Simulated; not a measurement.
InAgTe$_{2}$:
```cif
data_Ag2In2Te4
_chemical_formula_sum 'In2 Te4 Ag2'
_space_group_name_H-M_alt 'P 1'
_space_group_IT_number 1
_cell_length_a 7.75308
_cell_length_b 7.75308
_cell_length_c 7.75308
_cell_angle_alpha 131.627
_cell_angle_beta 131.627
_cell_angle_gamma 70.819
loop_
_space_group_symop_operation_xyz
  'x, y, z'
loop_
_atom_site_label
_atom_site_type_symbol
_atom_site_fract_x
_atom_site_fract_y
_atom_site_fract_z
_atom_site_occupancy
In1 In 0.50000 0.50000 0.00000 1
In2 In 0.25000 0.75000 0.50000 1
Te1 Te 0.37500 0.36483 0.48983 1
Te2 Te 0.63517 0.12500 0.01017 1
Te3 Te 0.87500 0.88517 0.51017 1
Te4 Te 0.11483 0.62500 0.98983 1
Ag1 Ag 0.00000 0.00000 0.00000 1
Ag2 Ag 0.75000 0.25000 0.50000 1
```

Relaxed with LDA.

Task: Which orbitals make up the states near the Fermi level in LDA in a plane-wave PAW code?

Result: Within 0.5 eV of the Fermi level: Te 5p 77 %, Ag 4d 16 %. Projections are on Löwdin-orthogonalised atomic valence shells; empty p or d shells of many metals are not among them.

Task: Tabulate the density of states.

Result: States/eV per cell of 8 atoms, in 0.25 eV bins, energy from the Fermi level.

```
E (eV)  total  Te 5p  Ag 4d  In 5p
------  -----  -----  -----  -----
-7.85    0.00   0.00   0.00   0.00
-7.60    0.00   0.00   0.00   0.00
-7.35    0.00   0.00   0.00   0.00
-7.10    0.00   0.00   0.00   0.00
-6.85    0.00   0.00   0.00   0.00
-6.60    0.11   0.05   0.00   0.00
-6.35    2.49   1.07   0.12   0.02
-6.10    6.34   2.74   0.41   0.14
-5.85    5.82   2.36   0.99   0.11
-5.60    1.25   0.53   0.16   0.02
-5.35    0.00   0.00   0.00   0.00
-5.10    0.00   0.00   0.00   0.00
-4.85   13.99   4.12   8.46   0.70
-4.60   22.29   5.35  15.60   0.54
-4.35   17.99   3.49  13.27   0.53
-4.10   22.04   2.37  18.47   0.46
-3.85    7.59   1.16   5.51   0.26
-3.60    4.36   1.38   2.10   0.25
-3.35    3.16   1.34   1.03   0.27
-3.10    6.34   3.35   1.31   1.18
-2.85    7.75   4.39   1.39   1.43
-2.60    6.27   3.68   1.12   1.09
-2.35    6.07   3.60   1.13   0.87
-2.10    6.84   4.23   1.30   0.63
-1.85    5.98   3.90   1.04   0.58
-1.60    6.18   4.15   1.04   0.48
-1.35    6.23   4.32   1.04   0.38
-1.10    4.62   3.26   0.77   0.24
-0.85    5.63   4.07   0.94   0.27
-0.60    4.23   3.16   0.69   0.15
-0.35    1.99   1.53   0.31   0.05
-0.10    0.44   0.35   0.07   0.01
0.15     0.00   0.00   0.00   0.00
0.40     0.02   0.01   0.00   0.00
0.65     0.08   0.04   0.00   0.00
0.90     0.88   0.34   0.02   0.08
1.15     2.95   1.27   0.07   0.23
1.40     4.40   2.06   0.11   0.31
1.65     4.70   2.14   0.10   0.48
1.90     3.19   1.25   0.05   0.61
2.15     1.56   0.26   0.02   0.81
2.40     2.55   0.35   0.02   1.40
2.65     5.95   0.78   0.04   2.98
2.90     4.84   0.72   0.03   2.20
3.15     4.12   0.75   0.02   1.72
3.40     4.25   0.86   0.02   1.52
3.65     5.90   1.23   0.03   2.32
3.90     7.26   1.47   0.04   2.77
4.15     6.53   1.30   0.03   2.21
4.40     6.28   1.27   0.03   2.03
4.65     6.41   1.18   0.03   1.61
```

Space group I-42d (chalcopyrite). The LDA relaxation kept the symmetry of its start; of distortions, only those at the zone centre were tested. The run is not spin-polarised. The measured gap is 1.04 eV (direct or pseudo-direct at Γ; temperature not stated; as given in Arghya Ghosh, Subrata Jana, Dimple Rani et al., Physical review. B. (2024), arXiv:2401.16805), which this level misses. Spin–orbit coupling is left out wherever it is not named.

Potentials: the later of the program's two PAW sets.
